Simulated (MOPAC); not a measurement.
MOPAC input (PM3):

```
PM3 FORCE THERMO(298,298) PRECISE LET UHF MS=0.5 GEO-OK AUX(PRECISION=9) THREADS=1
C2H3

C     0.03824019 1   -0.59632671 1   -0.01250259 1
C    -0.02814855 1    0.69789883 1    0.01515300 1
H    -0.82275352 1   -1.26116702 1   -0.05478570 1
H     1.00221041 1   -1.10209170 1    0.00611307 1
H    -0.45791370 1    1.67254383 1    0.02406742 1
```

Output:

```
 *******************************************************************************
 **                                                                           **
 **                              MOPAC v23.2.5                                **
 **                                                                           **
 *******************************************************************************
 ** MOPAC's Digital Object Identifier: https://doi.org/10.5281/zenodo.6511958 **
 **                                                                           **
 ** Please cite the open-source release paper for use of this MOPAC version:  **
 ** J. E. Moussa and J. J. P. Stewart (2026)                                  **
 ** MOPAC: An open-source semiempirical molecular orbital program             **
 ** J. Open Source Softw., 11(119), 8025, https://doi.org/10.21105/joss.08025 **
 *******************************************************************************

                              PM3 CALCULATION RESULTS

 *******************************************************************************
 *  PM3        - The PM3 Hamiltonian to be used
 *  GEO-OK     - OVERRIDE INTERATOMIC DISTANCE AND OTHER SAFETY CHECKS
 *  UHF        - UNRESTRICTED HARTREE-FOCK CALCULATION
 *  MS=        - IN MECI, MAGNETIC COMPONENT OF SPIN =  0.5
 *  LET        - OVERRIDE SOME SAFETY CHECKS
 *  PRECISE    - TIGHTER CRITERIA TO BE USED
 *  FORCE      - FORCE CALCULATION SPECIFIED
 *  AUX        - OUTPUT AUXILIARY INFORMATION
 *  THERMO     - THERMODYNAMIC QUANTITIES TO BE CALCULATED
 *******************************************************************************
PM3 FORCE THERMO(298,298) PRECISE LET UHF MS=0.5 GEO-OK AUX(PRECISION=9) THREADS=1
 C2H3

   ATOM   CHEMICAL          X               Y               Z
  NUMBER   SYMBOL      (ANGSTROMS)     (ANGSTROMS)     (ANGSTROMS)

     1       C          0.03824019  *  -0.59632671  *  -0.01250259  *
     2       C         -0.02814855  *   0.69789883  *   0.01515300  *
     3       H         -0.82275352  *  -1.26116702  *  -0.05478570  *
     4       H          1.00221041  *  -1.10209170  *   0.00611307  *
     5       H         -0.45791370  *   1.67254383  *   0.02406742  *

          CARTESIAN COORDINATES

    NO.       ATOM           X           Y           Z

     1         C          0.0382     -0.5963     -0.0125
     2         C         -0.0281      0.6979      0.0152
     3         H         -0.8228     -1.2612     -0.0548
     4         H          1.0022     -1.1021      0.0061
     5         H         -0.4579      1.6725      0.0241

  H: (PM3): J. J. P. STEWART, J. COMP. CHEM. 10, 209 (1989).
  C: (PM3): J. J. P. STEWART, J. COMP. CHEM. 10, 209 (1989).

           Empirical Formula: C2 H3  =     5 atoms

      MOLECULAR POINT GROUP   :   Cs

          UHF CALCULATION, NO. OF ALPHA ELECTRONS =    6
                           NO. OF BETA  ELECTRONS =    5

          HEAT OF FORMATION =      57.789014 KCALS/MOLE

[...]
 TRANSITION DIPOLE   0.5595         C 1 -- H 4         +41.9% ( 60.2%)      0.0%
 TRAVEL (Ang.)       0.2595         C 1 -- C 2         +10.4% ( 30.0%)      0.0%
 REDUCED MASS        1.0611         C 2 -- H 5          +0.6% (  7.1%)      0.0%
 EFFECTIVE MASS      2.9564
 FORCE CONSTANT      0.5569

 VIBRATION          5    3A'         ATOM PAIR     ENERGY CONTRIBUTION    RADIAL
 FREQUENCY          1221.63         C 1 -- H 3         +47.4% ( 59.4%)      0.6%
 TRANSITION DIPOLE   0.1027         C 1 -- H 4         +42.2% ( 56.1%)      1.1%
 TRAVEL (Ang.)       0.3428         C 2 -- H 5          +5.9% ( 20.9%)     75.2%
 REDUCED MASS        0.4698         C 1 -- C 2          +4.5% ( 18.4%)     90.0%
 EFFECTIVE MASS      1.4847
 FORCE CONSTANT      0.4130

 VIBRATION          6    4A'         ATOM PAIR     ENERGY CONTRIBUTION    RADIAL
 FREQUENCY          1705.74         C 1 -- C 2         +56.4% (105.0%)    100.0%
 TRANSITION DIPOLE   0.3917         C 1 -- H 4         +15.8% ( 55.6%)     12.5%
 TRAVEL (Ang.)       0.0890         C 1 -- H 3         +15.5% ( 55.1%)     15.1%
 REDUCED MASS        4.9912         C 2 -- H 5         +12.3% ( 49.0%)     81.3%
 EFFECTIVE MASS     12.1857
 FORCE CONSTANT      8.5562

 VIBRATION          7    5A'         ATOM PAIR     ENERGY CONTRIBUTION    RADIAL
 FREQUENCY          3083.81         C 1 -- H 3         +69.0% ( 84.9%)     98.8%
 TRANSITION DIPOLE   0.1900         C 1 -- H 4         +29.9% ( 55.9%)     93.9%
 TRAVEL (Ang.)       0.1911         C 1 -- C 2          +1.1% ( 10.7%)      3.7%
 REDUCED MASS        0.5989
 EFFECTIVE MASS      1.5622
 FORCE CONSTANT      3.3556

 VIBRATION          8    6A'         ATOM PAIR     ENERGY CONTRIBUTION    RADIAL
 FREQUENCY          3086.60         C 1 -- H 4         +70.1% ( 83.4%)     98.4%
 TRANSITION DIPOLE   0.3098         C 1 -- H 3         +28.7% ( 53.4%)     90.2%
 TRAVEL (Ang.)       0.1978         C 1 -- C 2          +1.1% ( 10.5%)     90.2%
 REDUCED MASS        0.5584
 EFFECTIVE MASS      1.3343
 FORCE CONSTANT      3.1343

 VIBRATION          9    7A'         ATOM PAIR     ENERGY CONTRIBUTION    RADIAL
 FREQUENCY          3310.08         C 2 -- H 5         +97.5% ( 99.8%)    100.0%
 TRANSITION DIPOLE   0.6599         C 1 -- C 2          +2.3% ( 15.5%)     93.8%
 TRAVEL (Ang.)       0.1479         C 1 -- H 3          +0.1% (  3.2%)     74.7%
 REDUCED MASS        0.9307
 EFFECTIVE MASS      1.6463
 FORCE CONSTANT      6.0082

      SYMMETRY NUMBER FOR POINT-GROUP Cs  =  1

          SYSTEM IS A GROUND STATE

 C2H3

          MOLECULE IS NOT LINEAR

          THERE ARE  9 GENUINE VIBRATIONS IN THIS SYSTEM
          THIS THERMODYNAMICS CALCULATION IS LIMITED TO
          MOLECULES WHICH HAVE NO INTERNAL ROTATIONS

                    CALCULATED THERMODYNAMIC PROPERTIES
                                          *
   TEMP. (K)   PARTITION FUNCTION   H.O.F.    ENTHALPY  HEAT CAPACITY ENTROPY
                                   KCAL/MOL   CAL/MOLE    CAL/K/MOL  CAL/K/MOL

 298.00  VIB.     0.1179D+01                   296.5001     3.3419     1.3225
         ROT.     0.1720D+04                   888.2803     2.9808    17.7853
         INT.     0.2028D+04                  1184.7804     6.3227    19.1078
         TRA.     0.1360D+27                  1480.4672     4.9680    35.8179
         TOT.                       57.789    2665.2475    11.2907    54.9257

   *: NOTE: HEATS OF FORMATION ARE RELATIVE TO THE
            ELEMENTS IN THEIR STANDARD STATE AT 298K
              (=  Standard Enthalpy of Formation).

            Hvib:  Zero-point energy is not included.
                   frequencies of less than zero cm-1 are not included.
            Hrot = (3/2)RT
            Htra = (3/2)RT + pV = (5/2)RT

            Heat capacity is Cp, not Cv

          For more information, see: HTTP://OpenMOPAC.net/Manual/thermochemistry.html

           FORCE CONSTANT IN CARTESIAN COORDINATES (Millidynes/A)

    ATOM   CHEMICAL       X               Y               Z
   NUMBER   SYMBOL  FORCE CONSTANT  FORCE CONSTANT  FORCE CONSTANT

      1       C       13.772629        7.617137        1.658769
      2       C       15.981342        1.316113        0.869240
      3       H        2.061800        3.754022        0.202275
      4       H        1.737170        4.062502        0.207989
      5       H        5.267787        0.804707        0.253642

 **********************
 *                    *
 * JOB ENDED NORMALLY *
 *                    *
 **********************

 == MOPAC DONE ==
```
